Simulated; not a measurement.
# CH2Li (doublet): correlated methods under varied settings at distance C1–H3 = 2.063 Å, part 2 of 2

Gaussian basis; the settings change from run to run. The steps go on from the part before.

### 6 MRCISD+Q(relaxed)(5,8)/6-31G

in.yaml reads:

```yaml
crystal:
  periodic: [false, false, false]
  atoms:
    - {symbol: C, position_ang: [0.000000, -0.036874, 0.540021]}
    - {symbol: Li, position_ang: [0.000000, -0.036874, -1.368994]}
    - {symbol: H, position_ang: [0.000000, 1.606355, 1.787325]}
    - {symbol: H, position_ang: [0.000000, -0.913034, 1.205076]}
basis:
  gaussian: {orbitals: 6-31G}
magnetization: {spin_polarized: false, initial_magnetization: 1}
correlation: {method: fic_mrcisd_q_relaxed, electrons: outside_noble_gas, active_space: {window: {electrons: 5, orbitals: 8}, states: [{multiplicity: 2, weights: [1, 0.5, 1]}, {multiplicity: 4, weights: [1]}]}}
accuracy: high
```

The run is started by

```
dft run in.yaml --threads 1 --pin off --events-out ev --progress --plain --max-ram 2393MiB
```

Log:

```text
Functional definition: HF
  name "HF"
  cite "Fock, Z. Phys. 61, 126 (1930) doi:10.1007/BF01340294"
  parent pbe
  exchange = exact_x
  correlation = 0
534 factors; integrals over basis functions are off by at most 3.5e-9 eV
mean field evaluation 1: about -1257.3900 eV, gradient 1.4e1 eV
mean field evaluation 2: about -1257.4052 eV, gradient 1.5e1 eV
mean field evaluation 4: about -1258.0488 eV, gradient 7.2e0 eV
mean field evaluation 8: about -1258.3138 eV, gradient 2.9e-1 eV
mean field evaluation 16: about -1258.3139 eV, gradient 9.2e-9 eV
mean field evaluation 32: about -1256.8550 eV, gradient 1.0e0 eV
mean field -1258.31390958 eV, -46.2421832613 hartree, gradient 9.6e-9 eV, S^2 0.750000; 4 other end points of the search recorded, 0 dependent functions left out
reference -1258.31390958 eV, -46.2421832613 hartree; 6, 5 occupied and 16, 17 virtual orbitals, 534 factors
state -1260.74175754 eV, -46.3314050281 hartree
state -1258.43417944 eV, -46.2466030972 hartree
state -1257.99838978 eV, -46.2305881223 hartree
contracted CI cycle   1: correlation 0.00000000 eV, 0.0000000000 hartree, residual 7.96e0 eV
contracted CI cycle   2: correlation -1.10698823 eV, -0.0406810671 hartree, residual 1.89e0 eV
contracted CI cycle   3: correlation -1.18454291 eV, -0.0435311491 hartree, residual 9.09e-1 eV
contracted CI cycle   4: correlation -1.20208056 eV, -0.0441756457 hartree, residual 4.64e-1 eV
contracted CI cycle   5: correlation -1.20641859 eV, -0.0443350655 hartree, residual 2.48e-1 eV
contracted CI cycle   6: correlation -1.20754245 eV, -0.0443763665 hartree, residual 1.38e-1 eV
contracted CI cycle   7: correlation -1.20800769 eV, -0.0443934639 hartree, residual 7.23e-2 eV
contracted CI cycle   8: correlation -1.20813999 eV, -0.0443983258 hartree, residual 3.82e-2 eV
contracted CI cycle   9: correlation -1.20817597 eV, -0.0443996481 hartree, residual 1.95e-2 eV
contracted CI cycle  10: correlation -1.20818606 eV, -0.0444000187 hartree, residual 1.03e-2 eV
contracted CI cycle  11: correlation -1.20818867 eV, -0.0444001147 hartree, residual 5.36e-3 eV
contracted CI cycle  12: correlation -1.20818929 eV, -0.0444001373 hartree, residual 2.45e-3 eV
contracted CI cycle  13: correlation -1.20818941 eV, -0.0444001418 hartree, residual 1.39e-3 eV
contracted CI cycle  14: correlation -1.20818944 eV, -0.0444001431 hartree, residual 7.21e-4 eV
contracted CI cycle  15: correlation -1.20818946 eV, -0.0444001436 hartree, residual 3.65e-4 eV
contracted CI cycle  16: correlation -1.20818946 eV, -0.0444001437 hartree, residual 2.07e-4 eV
contracted CI cycle  17: correlation -1.20818946 eV, -0.0444001438 hartree, residual 1.16e-4 eV
contracted CI cycle  18: correlation -1.20818946 eV, -0.0444001438 hartree, residual 5.81e-5 eV
contracted CI cycle  19: correlation -1.20818946 eV, -0.0444001438 hartree, residual 2.93e-5 eV
contracted CI cycle  20: correlation -1.20818946 eV, -0.0444001438 hartree, residual 1.69e-5 eV
contracted CI cycle  21: correlation -1.20818946 eV, -0.0444001438 hartree, residual 1.01e-5 eV
state -1260.74175754 eV, -46.3314050281 hartree; corrected -1261.98596253 eV, -46.3771287181 hartree
contracted CI cycle   1: correlation 0.00000000 eV, 0.0000000000 hartree, residual 7.87e0 eV
contracted CI cycle   2: correlation -1.09301001 eV, -0.0401673770 hartree, residual 1.87e0 eV
contracted CI cycle   3: correlation -1.17776478 eV, -0.0432820572 hartree, residual 1.10e0 eV
contracted CI cycle   4: correlation -1.20935203 eV, -0.0444428674 hartree, residual 6.54e-1 eV
contracted CI cycle   5: correlation -1.22563815 eV, -0.0450413712 hartree, residual 4.92e-1 eV
contracted CI cycle   6: correlation -1.23501172 eV, -0.0453858437 hartree, residual 4.54e-1 eV
contracted CI cycle   7: correlation -1.24042344 eV, -0.0455847208 hartree, residual 3.52e-1 eV
contracted CI cycle   8: correlation -1.24385895 eV, -0.0457109735 hartree, residual 2.19e-1 eV
contracted CI cycle   9: correlation -1.24539210 eV, -0.0457673157 hartree, residual 1.44e-1 eV
contracted CI cycle  10: correlation -1.24603948 eV, -0.0457911064 hartree, residual 9.53e-2 eV
contracted CI cycle  11: correlation -1.24629666 eV, -0.0458005576 hartree, residual 5.84e-2 eV
contracted CI cycle  12: correlation -1.24639484 eV, -0.0458041655 hartree, residual 3.77e-2 eV
contracted CI cycle  13: correlation -1.24644224 eV, -0.0458059075 hartree, residual 2.75e-2 eV
contracted CI cycle  14: correlation -1.24646705 eV, -0.0458068191 hartree, residual 2.02e-2 eV
contracted CI cycle  15: correlation -1.24647902 eV, -0.0458072592 hartree, residual 1.61e-2 eV
contracted CI cycle  16: correlation -1.24648541 eV, -0.0458074941 hartree, residual 1.03e-2 eV
contracted CI cycle  17: correlation -1.24648852 eV, -0.0458076083 hartree, residual 6.13e-3 eV
contracted CI cycle  18: correlation -1.24648952 eV, -0.0458076449 hartree, residual 3.88e-3 eV
contracted CI cycle  19: correlation -1.24648994 eV, -0.0458076603 hartree, residual 2.44e-3 eV
contracted CI cycle  20: correlation -1.24649011 eV, -0.0458076667 hartree, residual 1.47e-3 eV
contracted CI cycle  21: correlation -1.24649017 eV, -0.0458076690 hartree, residual 9.12e-4 eV
contracted CI cycle  22: correlation -1.24649019 eV, -0.0458076697 hartree, residual 5.99e-4 eV
contracted CI cycle  23: correlation -1.24649020 eV, -0.0458076701 hartree, residual 3.90e-4 eV
contracted CI cycle  24: correlation -1.24649021 eV, -0.0458076703 hartree, residual 2.23e-4 eV
contracted CI cycle  25: correlation -1.24649021 eV, -0.0458076703 hartree, residual 1.30e-4 eV
contracted CI cycle  26: correlation -1.24649021 eV, -0.0458076703 hartree, residual 7.84e-5 eV
contracted CI cycle  27: correlation -1.24649021 eV, -0.0458076703 hartree, residual 4.62e-5 eV
contracted CI cycle  28: correlation -1.24649021 eV, -0.0458076703 hartree, residual 2.28e-5 eV
contracted CI cycle  29: correlation -1.24649021 eV, -0.0458076703 hartree, residual 1.08e-5 eV
contracted CI cycle  30: correlation -1.24649021 eV, -0.0458076703 hartree, residual 5.64e-6 eV
contracted CI cycle  31: correlation -1.24649021 eV, -0.0458076703 hartree, residual 3.27e-6 eV
state -1258.43417944 eV, -46.2466030972 hartree; corrected -1259.74805499 eV, -46.2948871331 hartree
contracted CI cycle   1: correlation 0.00000000 eV, 0.0000000000 hartree, residual 7.74e0 eV
contracted CI cycle   2: correlation -1.03897349 eV, -0.0381815714 hartree, residual 1.80e0 eV
contracted CI cycle   3: correlation -1.11594350 eV, -0.0410101673 hartree, residual 9.58e-1 eV
contracted CI cycle   4: correlation -1.13635546 eV, -0.0417602929 hartree, residual 6.14e-1 eV
contracted CI cycle   5: correlation -1.17018128 eV, -0.0430033688 hartree, residual 1.45e0 eV
contracted CI cycle   6: correlation -1.11427886 eV, -0.0409489929 hartree, residual 1.19e0 eV
contracted CI cycle   7: correlation -1.13715836 eV, -0.0417897990 hartree, residual 4.44e-1 eV
contracted CI cycle   8: correlation -1.14405093 eV, -0.0420430961 hartree, residual 3.32e-1 eV
contracted CI cycle   9: correlation -1.14701551 eV, -0.0421520425 hartree, residual 2.55e-1 eV
contracted CI cycle  10: correlation -1.14834209 eV, -0.0422007934 hartree, residual 1.70e-1 eV
contracted CI cycle  11: correlation -1.14973390 eV, -0.0422519415 hartree, residual 2.00e-1 eV
contracted CI cycle  12: correlation -1.14745667 eV, -0.0421682548 hartree, residual 3.04e-1 eV
contracted CI cycle  13: correlation -1.14892648 eV, -0.0422222692 hartree, residual 1.05e-1 eV
contracted CI cycle  14: correlation -1.14916671 eV, -0.0422310976 hartree, residual 7.59e-2 eV
contracted CI cycle  15: correlation -1.14934122 eV, -0.0422375107 hartree, residual 5.86e-2 eV
contracted CI cycle  16: correlation -1.14945822 eV, -0.0422418103 hartree, residual 4.21e-2 eV
contracted CI cycle  17: correlation -1.14955357 eV, -0.0422453144 hartree, residual 5.68e-2 eV
contracted CI cycle  18: correlation -1.14935646 eV, -0.0422380710 hartree, residual 8.96e-2 eV
contracted CI cycle  19: correlation -1.14947747 eV, -0.0422425179 hartree, residual 3.79e-2 eV
contracted CI cycle  20: correlation -1.14950772 eV, -0.0422436294 hartree, residual 2.13e-2 eV
contracted CI cycle  21: correlation -1.14952064 eV, -0.0422441045 hartree, residual 1.34e-2 eV
contracted CI cycle  22: correlation -1.14952631 eV, -0.0422443128 hartree, residual 9.89e-3 eV
contracted CI cycle  23: correlation -1.14953029 eV, -0.0422444591 hartree, residual 1.04e-2 eV
contracted CI cycle  24: correlation -1.14954453 eV, -0.0422449824 hartree, residual 3.55e-2 eV
contracted CI cycle  25: correlation -1.14952672 eV, -0.0422443279 hartree, residual 1.18e-2 eV
contracted CI cycle  26: correlation -1.14952971 eV, -0.0422444376 hartree, residual 5.61e-3 eV
contracted CI cycle  27: correlation -1.14953076 eV, -0.0422444763 hartree, residual 3.60e-3 eV
contracted CI cycle  28: correlation -1.14953109 eV, -0.0422444885 hartree, residual 2.34e-3 eV
contracted CI cycle  29: correlation -1.14953123 eV, -0.0422444934 hartree, residual 1.87e-3 eV
contracted CI cycle  30: correlation -1.14953153 eV, -0.0422445046 hartree, residual 4.27e-3 eV
contracted CI cycle  31: correlation -1.14953119 eV, -0.0422444920 hartree, residual 1.77e-3 eV
contracted CI cycle  32: correlation -1.14953125 eV, -0.0422444944 hartree, residual 8.09e-4 eV
contracted CI cycle  33: correlation -1.14953127 eV, -0.0422444949 hartree, residual 5.85e-4 eV
contracted CI cycle  34: correlation -1.14953128 eV, -0.0422444952 hartree, residual 3.69e-4 eV
contracted CI cycle  35: correlation -1.14953128 eV, -0.0422444953 hartree, residual 2.77e-4 eV
contracted CI cycle  36: correlation -1.14953129 eV, -0.0422444957 hartree, residual 9.85e-4 eV
contracted CI cycle  37: correlation -1.14953128 eV, -0.0422444953 hartree, residual 3.43e-4 eV
contracted CI cycle  38: correlation -1.14953128 eV, -0.0422444954 hartree, residual 1.90e-4 eV
contracted CI cycle  39: correlation -1.14953128 eV, -0.0422444954 hartree, residual 1.49e-4 eV
contracted CI cycle  40: correlation -1.14953128 eV, -0.0422444954 hartree, residual 1.02e-4 eV
contracted CI cycle  41: correlation -1.14953128 eV, -0.0422444954 hartree, residual 7.09e-5 eV
contracted CI cycle  42: correlation -1.14953128 eV, -0.0422444954 hartree, residual 9.55e-5 eV
contracted CI cycle  43: correlation -1.14953128 eV, -0.0422444954 hartree, residual 1.55e-4 eV
contracted CI cycle  44: correlation -1.14953128 eV, -0.0422444954 hartree, residual 4.29e-5 eV
contracted CI cycle  45: correlation -1.14953128 eV, -0.0422444954 hartree, residual 2.04e-5 eV
contracted CI cycle  46: correlation -1.14953128 eV, -0.0422444954 hartree, residual 1.08e-5 eV
contracted CI cycle  47: correlation -1.14953128 eV, -0.0422444954 hartree, residual 9.80e-6 eV
contracted CI cycle  48: correlation -1.14953128 eV, -0.0422444954 hartree, residual 1.23e-5 eV
contracted CI cycle  49: correlation -1.14953128 eV, -0.0422444954 hartree, residual 1.17e-5 eV
contracted CI cycle  50: correlation -1.14953128 eV, -0.0422444954 hartree, residual 5.15e-6 eV
state -1257.99838978 eV, -46.2305881223 hartree; corrected -1259.18856497 eV, -46.2743262541 hartree
state -1259.17220539 eV, -46.2737250504 hartree
contracted CI cycle   1: correlation -0.00000000 eV, -0.0000000000 hartree, residual 7.80e0 eV
contracted CI cycle   2: correlation -1.07564169 eV, -0.0395291028 hartree, residual 1.83e0 eV
contracted CI cycle   3: correlation -1.14766630 eV, -0.0421759587 hartree, residual 8.58e-1 eV
contracted CI cycle   4: correlation -1.16372755 eV, -0.0427661988 hartree, residual 4.44e-1 eV
contracted CI cycle   5: correlation -1.16826859 eV, -0.0429330788 hartree, residual 1.94e-1 eV
contracted CI cycle   6: correlation -1.16924088 eV, -0.0429688098 hartree, residual 1.05e-1 eV
contracted CI cycle   7: correlation -1.16954651 eV, -0.0429800414 hartree, residual 6.45e-2 eV
contracted CI cycle   8: correlation -1.16967152 eV, -0.0429846355 hartree, residual 3.96e-2 eV
contracted CI cycle   9: correlation -1.16972096 eV, -0.0429864525 hartree, residual 2.51e-2 eV
contracted CI cycle  10: correlation -1.16973911 eV, -0.0429871196 hartree, residual 1.47e-2 eV
contracted CI cycle  11: correlation -1.16974507 eV, -0.0429873384 hartree, residual 8.03e-3 eV
contracted CI cycle  12: correlation -1.16974690 eV, -0.0429874057 hartree, residual 4.21e-3 eV
contracted CI cycle  13: correlation -1.16974747 eV, -0.0429874268 hartree, residual 2.54e-3 eV
contracted CI cycle  14: correlation -1.16974765 eV, -0.0429874332 hartree, residual 1.41e-3 eV
contracted CI cycle  15: correlation -1.16974769 eV, -0.0429874348 hartree, residual 6.74e-4 eV
contracted CI cycle  16: correlation -1.16974770 eV, -0.0429874352 hartree, residual 3.02e-4 eV
contracted CI cycle  17: correlation -1.16974770 eV, -0.0429874353 hartree, residual 1.51e-4 eV
contracted CI cycle  18: correlation -1.16974771 eV, -0.0429874353 hartree, residual 8.68e-5 eV
contracted CI cycle  19: correlation -1.16974771 eV, -0.0429874353 hartree, residual 4.89e-5 eV
contracted CI cycle  20: correlation -1.16974771 eV, -0.0429874353 hartree, residual 2.62e-5 eV
contracted CI cycle  21: correlation -1.16974771 eV, -0.0429874353 hartree, residual 1.38e-5 eV
state -1259.17220539 eV, -46.2737250504 hartree; corrected -1260.37734957 eV, -46.3180132824 hartree
Total energy: -1260.40740131 eV, -46.3191176632 hartree
```

Wall time 22 s (1 thread of Arm Neoverse V1, shared host).

From the report: 792 determinants; active occupations (of the averaged states) 1.96, 1.27, 0.95, 0.76, 0.02, 0.01, 0.01, 0.00.

### 7 The runs in one table

Where basis and cores are those of an earlier FCI/6-31G run (-1261.9746 eV), and the state is the same kind, the miss against it is given. † marks a result that the program doubts.

| level | correlated | functions | energy (eV) | from FCI (meV) | time |
| --- | --- | --- | --- | --- | --- |
| NEVPT2(5,6)/def2-SVP (lowest root of an average) | outside noble gas | 33 | -1262.0795 |  | 2 s |
| MRCISD+Q(relaxed)(1,2)/6-31G † | outside noble gas | 22 | -1262.0487 | -74.1 | 0.42 s |
| BCCD on UHF/def2-SVPD | all | 48 | -1262.9879 |  | 4.4 s |
| CCSDT/6-31G (on PBE orbitals) | valence | 22 | -1261.9549 |  | 12 s |
| MRCISD+Q(relaxed)(5,8)/6-31G (mean of several states) | outside noble gas | 22 | -1260.4074 |  | 22 s |

### 8 Results

The summary covers parts 1 to 2.

```
quantity                                                        value
    runs                                                            5
quickest                       MRCISD+Q(relaxed)(1,2)/6-31G †, 0.42 s
 slowest  MRCISD+Q(relaxed)(5,8)/6-31G (mean of several states), 22 s
```

**Reading.** Total energies in different bases, with other cores or another treatment of relativity can't be set against each other. MRCISD+Q(relaxed)(5,8)/6-31G (mean of several states) took 51 times as long as MRCISD+Q(relaxed)(1,2)/6-31G †; the jobs differ in more than the method.
